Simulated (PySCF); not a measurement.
# C₂H₆O₃S: electronic excitations at several levels of theory

Aim: compute the electronic excitations of C₂H₆O₃S (`COS(=O)OC`) at several levels, and see how far they spread and what each costs.

The runs use PySCF 2.14.0, with density-fitted response routines of our own; the level of theory stands in each step. All values are computed, except where a source is named. Atoms are numbered from 0 throughout.

**The experiment to reproduce.**

From NIST CCCBDB Release 22 (SRD 101), experimental dipoles, for the gas: dipole moment 3.09 D.

How close the calculation comes is told below.

## 1. The starting structure

12 atoms, charge 0, multiplicity 1; geometry from: MMFF94s. The atoms were then displaced at random by about 0.03 Å, so the start is not that level's minimum.

Bonds of the start (Å): C0–O1 1.39, O1–S2 1.56, S2–O3 1.50, S2–O4 1.65, O4–C5 1.40, C0–H6 1.03, C0–H7 1.16, C0–H8 1.16, C5–H9 1.10, C5–H10 1.05, C5–H11 1.13.

## 2. Optimising the geometry at PBE0-D3(BJ)/def2-SVP

Job settings and geometry (Å):

```
{"job": {"xc": "PBE0", "basis": "def2-SVP", "d3": "d3bj", "grid": 1, "shake": 0.03, "kind": "geom"}, "charge": 0, "multiplicity": 1}
C     -2.377510    -0.105660     0.003030
O     -1.258100     0.704980    -0.156160
S     -0.067630     0.191450     0.717400
O      0.154410    -1.288430     0.617730
O      1.167970     0.798800    -0.185800
C      2.420650     0.187520    -0.025660
H     -2.298010    -1.036110    -0.437630
H     -3.182150     0.504770    -0.577160
H     -2.751150    -0.079230     1.097980
H      2.394010    -0.841270    -0.417030
H      3.147960     0.745270    -0.547330
H      2.765020     0.135150     1.049900
```

On the command line:

```
$ OMP_NUM_THREADS=1 python probes_run.py task.json out
```

This one command runs all jobs of the session in turn.

The log of the run:

```text
step   0  E = -702.75723260  max force = 0.081410
step   1  E = -702.78034346  max force = 0.010980
step   2  E = -702.78242341  max force = 0.008800
step   3  E = -702.78280607  max force = 0.005787
step   4  E = -702.78313891  max force = 0.002738
step   5  E = -702.78346602  max force = 0.004739
step   6  E = -702.78319242  max force = 0.005165
step   7  E = -702.78356744  max force = 0.001767
step   8  E = -702.78359038  max force = 0.000451
step   9  E = -702.78359844  max force = 0.000271
optimisation converged
```

It took 56 s on 1 thread of Arm Neoverse V1, shared host; peak memory 0.47 GiB.

Step by step: (the energy doesn't fall at every step)

| step | energy from step 0 (eV) | largest force component (eV/Å) |
| --- | --- | --- |
| 0 | 0.0000 | 4.1863 |
| 1 | -0.6289 | 0.5646 |
| 2 | -0.6855 | 0.4525 |
| 3 | -0.6959 | 0.2976 |
| 4 | -0.7049 | 0.1408 |
| 5 | -0.7138 | 0.2437 |
| 6 | -0.7064 | 0.2656 |
| 7 | -0.7166 | 0.0909 |
| 8 | -0.7172 | 0.0232 |
| 9 | -0.7175 | 0.0139 |

Close pairs (by a distance rule), those that changed most:

| bond | before (Å) | after (Å) | change (Å) |
| --- | --- | --- | --- |
| O1–S2 | 1.563 | 1.649 | +0.086 |
| C0–H6 | 1.033 | 1.102 | +0.069 |
| C0–H7 | 1.165 | 1.097 | -0.068 |
| C0–H8 | 1.157 | 1.105 | -0.053 |
| C5–H10 | 1.055 | 1.097 | +0.043 |
| S2–O3 | 1.500 | 1.464 | -0.035 |
| C5–H11 | 1.131 | 1.105 | -0.026 |
| C0–O1 | 1.391 | 1.416 | +0.024 |

The final coordinates are the input of the step that follows.

| at the end point | value |
| --- | --- |
| rotational constants (GHz, main isotopes) | 6.970, 2.017, 1.692 |
| dipole moment (D) | 1.62 |

## 3. Ultraviolet spectrum: HF/def2-SVPD

Job settings and geometry (Å):

```
{"job": {"kind": "uv", "xc": "HF", "basis": "def2-SVPD", "ip": true}, "charge": 0, "multiplicity": 1}
C     -2.466235     0.041919     0.091275
O     -1.176623     0.563464    -0.171383
S      0.030899    -0.223784     0.630435
O      0.052923    -1.618845     0.185450
O      1.136083     0.629430    -0.248134
C      2.475718     0.253522     0.013469
H     -2.539764    -1.015372    -0.209614
H     -3.164941     0.638018    -0.508932
H     -2.741072     0.138588     1.156814
H      2.648457    -0.808265    -0.225309
H      3.101216     0.875444    -0.638958
H      2.758812     0.443120     1.064159
```

Method: TDDFT HF/def2-SVPD, vertical, gas phase, core orbitals frozen in the response.

The log of the run:

```text
final grid: 100024 points
cycle   1  E = -700.7364058602  dE =  1.271e+00  |g| = 8.725e-01  |ddm| = 4.230e+00
cycle   2  E = -700.8464081396  dE = -1.100e-01  |g| = 5.670e-01  |ddm| = 1.479e+00
cycle   3  E = -700.9086325347  dE = -6.222e-02  |g| = 9.788e-02  |ddm| = 6.106e-01
cycle   4  E = -700.9108388606  dE = -2.206e-03  |g| = 3.408e-02  |ddm| = 1.364e-01
cycle   5  E = -700.9111564025  dE = -3.175e-04  |g| = 1.107e-02  |ddm| = 5.540e-02
cycle   6  E = -700.9111908520  dE = -3.445e-05  |g| = 2.929e-03  |ddm| = 1.667e-02
cycle   7  E = -700.9111975014  dE = -6.649e-06  |g| = 8.425e-04  |ddm| = 1.093e-02
cycle   8  E = -700.9111980805  dE = -5.791e-07  |g| = 2.236e-04  |ddm| = 3.381e-03
cycle   9  E = -700.9111981162  dE = -3.570e-08  |g| = 7.121e-05  |ddm| = 7.806e-04
cycle  10  E = -700.9111981188  dE = -2.605e-09  |g| = 1.671e-05  |ddm| = 1.947e-04
cycle  11  E = -700.9111981190  dE = -2.003e-10  |g| = 6.471e-06  |ddm| = 4.602e-05
converged SCF energy = -700.9111981190

Static polarisability (au): isotropic 55.522, principal 45.223 51.226 70.117

Singlet excitations
state   eV       nm        f      main configurations
  1   6.8372    181.3   0.11895   H->L+4 0.41, H->L+1 0.26, H->L+8 0.17
  2   8.3928    147.7   0.01822   H->L+2 0.30, H->L+11 0.16, H->L+12 0.09
  3   8.7556    141.6   0.00169   H-2->L+4 0.35, H-2->L+1 0.21, H-2->L+8 0.13
  4   9.0427    137.1   0.10280   H->L 0.76
  5   9.1441    135.6   0.06710   H-1->L+4 0.26, H-1->L+1 0.16, H->L+2 0.13
  6   9.5374    130.0   0.05873   H-3->L+4 0.30, H-3->L+1 0.22, H-3->L+8 0.09
  7   9.8959    125.3   0.05948   H->L+3 0.60, H->L+5 0.12
  8  10.0755    123.1   0.00509   H->L+1 0.54, H->L+4 0.10
  9  10.1445    122.2   0.00056   H-1->L+2 0.30, H-1->L+11 0.14
 10  10.3129    120.2   0.04518   H->L+2 0.19, H->L+11 0.12, H->L+5 0.11

Triplet excitations (Tamm-Dancoff, eV): 5.1307 6.9309 7.3964 8.1618
Vertical ionisation energy (delta-SCF) = 9.2510 eV
```

Run time: 18 s. Hardware: 1 thread of Arm Neoverse V1, shared host; peak memory 0.7 GiB.

Frontier orbitals and where they lie:

| orbital | eV | atoms |
| --- | --- | --- |
| HOMO−3 | -13.43 | O3 21 %, O4 20 %, O1 17 % |
| HOMO−2 | -13.25 | O3 25 %, O1 24 %, O4 18 % |
| HOMO−1 | -12.96 | O3 32 %, O4 24 %, O1 21 % |
| HOMO | -11.38 | S2 34 %, O3 32 %, O1 15 % |
| LUMO | 2.31 | S2 64 %, C0 7 %, C5 7 % |
| LUMO+1 | 2.44 | S2 53 %, C5 8 %, H11 7 % |
| LUMO+2 | 2.60 | S2 76 %, O3 6 %, O1 4 % |

With each of the 10 states as a Gaussian band of 0.4 eV half-width at 1/e, the curve within the window shown has maxima at 182 nm (ε 4,800), 136 nm (ε 7,600) L/(mol cm). Beyond the last state computed it falls off for lack of states. The curve at chosen wavelengths:

```json
{"nm": "117", "ε (L/mol/cm)": "1181"}
{"nm": "120", "ε (L/mol/cm)": "2678"}
{"nm": "123", "ε (L/mol/cm)": "3824"}
{"nm": "127", "ε (L/mol/cm)": "4665"}
{"nm": "130", "ε (L/mol/cm)": "5407"}
{"nm": "133", "ε (L/mol/cm)": "6808"}
{"nm": "136", "ε (L/mol/cm)": "7640"}
{"nm": "140", "ε (L/mol/cm)": "5506"}
{"nm": "143", "ε (L/mol/cm)": "3077"}
{"nm": "146", "ε (L/mol/cm)": "1611"}
{"nm": "149", "ε (L/mol/cm)": "962"}
{"nm": "153", "ε (L/mol/cm)": "480"}
{"nm": "156", "ε (L/mol/cm)": "231"}
{"nm": "159", "ε (L/mol/cm)": "100"}
{"nm": "162", "ε (L/mol/cm)": "95"}
{"nm": "166", "ε (L/mol/cm)": "377"}
{"nm": "169", "ε (L/mol/cm)": "968"}
{"nm": "172", "ε (L/mol/cm)": "1967"}
{"nm": "175", "ε (L/mol/cm)": "3210"}
{"nm": "179", "ε (L/mol/cm)": "4546"}
{"nm": "182", "ε (L/mol/cm)": "4806"}
{"nm": "185", "ε (L/mol/cm)": "4341"}
{"nm": "188", "ε (L/mol/cm)": "3399"}
{"nm": "192", "ε (L/mol/cm)": "2011"}
{"nm": "195", "ε (L/mol/cm)": "1188"}
{"nm": "198", "ε (L/mol/cm)": "633"}
```

Ground-state properties from the same run:

| property | computed | measured |
| --- | --- | --- |
| dipole moment (D) | 1.92 | 3.09 |
| polarisability (Å³) | 8.23 | – |
| HOMO–LUMO gap (eV) | 13.69 | – |
| −ε(HOMO) (eV) | 11.38 | – |

Measured: gas; NIST CCCBDB Release 22 (SRD 101), experimental dipoles.

## 4. Excited states and response: LDA/def2-SVPD

Settings changed since step 3:

```diff
@@ -1,2 +1,2 @@
-{"job": {"kind": "uv", "xc": "HF", "basis": "def2-SVPD", "ip": true}, "charge": 0, "multiplicity": 1}
+{"job": {"kind": "uv", "xc": "LDA", "basis": "def2-SVPD", "ip": true}, "charge": 0, "multiplicity": 1}
 C     -2.466235     0.041919     0.091275
```

Level: TDDFT LDA/def2-SVPD, vertical, gas phase, core orbitals frozen in the response.

The log of the run:

```text
coarse grid: 10776 points
cycle   1  E = -699.2445067140  dE =  1.020e+00  |g| = 1.115e+00  |ddm| = 4.566e+00
cycle   2  E = -697.5843498639  dE =  1.660e+00  |g| = 2.961e+00  |ddm| = 3.744e+00
cycle   3  E = -699.3970316078  dE = -1.813e+00  |g| = 6.745e-01  |ddm| = 3.029e+00
cycle   4  E = -699.4778940284  dE = -8.086e-02  |g| = 2.820e-01  |ddm| = 8.381e-01
cycle   5  E = -699.4920863318  dE = -1.419e-02  |g| = 7.032e-02  |ddm| = 2.954e-01
cycle   6  E = -699.4931524930  dE = -1.066e-03  |g| = 2.190e-02  |ddm| = 8.103e-02
cycle   7  E = -699.4932579659  dE = -1.055e-04  |g| = 5.918e-03  |ddm| = 2.573e-02
cycle   8  E = -699.4932650357  dE = -7.070e-06  |g| = 1.735e-03  |ddm| = 6.490e-03
final grid: 100024 points
cycle   9  E = -699.6045044918  dE = -3.056e-05  |g| = 4.773e-03  |ddm| = 6.098e-02
cycle  10  E = -699.6044864578  dE =  1.803e-05  |g| = 1.050e-02  |ddm| = 1.342e-02
cycle  11  E = -699.6045084044  dE = -2.195e-05  |g| = 2.538e-03  |ddm| = 1.003e-02
cycle  12  E = -699.6045096264  dE = -1.222e-06  |g| = 6.494e-04  |ddm| = 2.313e-03
cycle  13  E = -699.6045096979  dE = -7.155e-08  |g| = 2.647e-04  |ddm| = 8.401e-04
cycle  14  E = -699.6045097115  dE = -1.358e-08  |g| = 8.088e-05  |ddm| = 2.823e-04
cycle  15  E = -699.6045097127  dE = -1.226e-09  |g| = 2.699e-05  |ddm| = 9.227e-05
cycle  16  E = -699.6045097128  dE = -1.273e-10  |g| = 7.939e-06  |ddm| = 2.760e-05
converged SCF energy = -699.6045097128

Static polarisability (au): isotropic 64.106, principal 51.934 58.339 82.044

Singlet excitations
state   eV       nm        f      main configurations
  1   5.4920    225.8   0.06209   H->L 0.96
  2   5.7034    217.4   0.00125   H-1->L 0.98
  3   5.9408    208.7   0.00110   H-2->L 0.99
  4   6.4679    191.7   0.01212   H->L+1 0.75, H-3->L 0.18
  5   6.7810    182.8   0.00964   H->L+2 0.74, H-3->L 0.24
  6   7.0072    176.9   0.01106   H->L+4 0.38, H-1->L+1 0.31, H->L+3 0.30
  7   7.0381    176.2   0.03192   H-1->L+1 0.48, H->L+3 0.34
  8   7.0699    175.4   0.04314   H->L+4 0.54, H-1->L+1 0.18, H->L+3 0.09
  9   7.2259    171.6   0.04500   H-3->L 0.28, H->L+3 0.23, H->L+2 0.11
 10   7.3224    169.3   0.02606   H-2->L+1 0.86

Triplet excitations (Tamm-Dancoff, eV): 4.5782 5.4474 5.7148 5.9191
Vertical ionisation energy (delta-SCF) = 9.8088 eV
Vertical electron affinity (delta-SCF) = -0.9167 eV
```

Wall time 2 min (1 thread of Arm Neoverse V1, shared host); peak memory 0.54 GiB.

In short: HOMO -6.62 eV, LUMO -1.73 eV; lowest singlet 5.49 eV.

## 5. Excited states and response: PBE/def2-SVPD

Settings changed since step 4:

```diff
@@ -1,2 +1,2 @@
-{"job": {"kind": "uv", "xc": "LDA", "basis": "def2-SVPD", "ip": true}, "charge": 0, "multiplicity": 1}
+{"job": {"kind": "uv", "xc": "PBE", "basis": "def2-SVPD", "ip": true}, "charge": 0, "multiplicity": 1}
 C     -2.466235     0.041919     0.091275
```

Level: TDDFT PBE/def2-SVPD, vertical, gas phase, core orbitals frozen in the response.

The log of the run:

```text
coarse grid: 10776 points
cycle   1  E = -702.4083285736  dE =  1.026e+00  |g| = 1.131e+00  |ddm| = 4.550e+00
cycle   2  E = -700.7049587728  dE =  1.703e+00  |g| = 2.982e+00  |ddm| = 3.814e+00
cycle   3  E = -702.5605812218  dE = -1.856e+00  |g| = 6.932e-01  |ddm| = 3.146e+00
cycle   4  E = -702.6476654250  dE = -8.708e-02  |g| = 2.781e-01  |ddm| = 8.648e-01
cycle   5  E = -702.6617599605  dE = -1.409e-02  |g| = 6.637e-02  |ddm| = 2.984e-01
cycle   6  E = -702.6627223779  dE = -9.624e-04  |g| = 2.124e-02  |ddm| = 8.117e-02
cycle   7  E = -702.6628217067  dE = -9.933e-05  |g| = 5.715e-03  |ddm| = 2.507e-02
cycle   8  E = -702.6628284392  dE = -6.732e-06  |g| = 1.624e-03  |ddm| = 6.402e-03
final grid: 100024 points
cycle   9  E = -702.7881608386  dE = -7.860e-06  |g| = 1.839e-02  |ddm| = 8.683e-02
cycle  10  E = -702.7879711134  dE =  1.897e-04  |g| = 3.613e-02  |ddm| = 4.528e-02
cycle  11  E = -702.7882228796  dE = -2.518e-04  |g| = 4.854e-03  |ddm| = 3.156e-02
cycle  12  E = -702.7882278329  dE = -4.953e-06  |g| = 1.084e-03  |ddm| = 4.844e-03
cycle  13  E = -702.7882279670  dE = -1.341e-07  |g| = 7.186e-04  |ddm| = 1.675e-03
cycle  14  E = -702.7882280754  dE = -1.084e-07  |g| = 8.900e-05  |ddm| = 6.573e-04
cycle  15  E = -702.7882280763  dE = -8.602e-10  |g| = 6.213e-05  |ddm| = 1.287e-04
cycle  16  E = -702.7882280770  dE = -7.606e-10  |g| = 7.288e-06  |ddm| = 6.092e-05
converged SCF energy = -702.7882280770

Static polarisability (au): isotropic 63.659, principal 51.576 58.014 81.388

Singlet excitations
state   eV       nm        f      main configurations
  1   5.5347    224.0   0.06287   H->L 0.95
  2   5.8230    212.9   0.00117   H-1->L 0.97
  3   6.0307    205.6   0.00208   H-2->L 0.98
  4   6.3949    193.9   0.01343   H->L+1 0.80, H->L+2 0.09, H-3->L 0.09
  5   6.7037    184.9   0.01234   H->L+2 0.75, H-3->L 0.22
  6   6.8472    181.1   0.00105   H->L+3 0.97
  7   6.9913    177.3   0.06867   H->L+4 0.78, H-3->L 0.09
  8   7.0294    176.4   0.01447   H-1->L+1 0.93
  9   7.2103    172.0   0.04793   H-3->L 0.34, H->L+4 0.15, H-2->L+1 0.12
 10   7.2866    170.2   0.02332   H-2->L+1 0.78

Triplet excitations (Tamm-Dancoff, eV): 4.5306 5.5039 5.7521 5.8288
Vertical ionisation energy (delta-SCF) = 9.6114 eV
Vertical electron affinity (delta-SCF) = -1.0712 eV
```

Run time: 3 min. Hardware: 1 thread of Arm Neoverse V1, shared host; peak memory 0.61 GiB.

In short: HOMO -6.45 eV, LUMO -1.47 eV; lowest singlet 5.53 eV.

(Part 1 of 2 ends here.)
